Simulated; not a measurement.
### Question
KI (rock salt, space group No. 225) is relaxed with r²SCAN (plane waves, PAW). What lattice parameters of the conventional cell result?

### Answer
a = 7.092 Å.

### Question
Is it a metal or does it have a gap at this level?

### Answer
A gap of 4.58 eV, direct.

Measured, for comparison: gap (eV) 6.10 [temperature not stated; as given in arXiv:cond-mat/9809176] against 4.58. The calculation is for a static lattice.

Space group Fm-3m (rock salt). Symmetry was held in the r²SCAN relaxation; of distortions, only those at the zone centre were tested. Spin–orbit coupling is left out.

Potentials: the later of the program's two PAW sets.
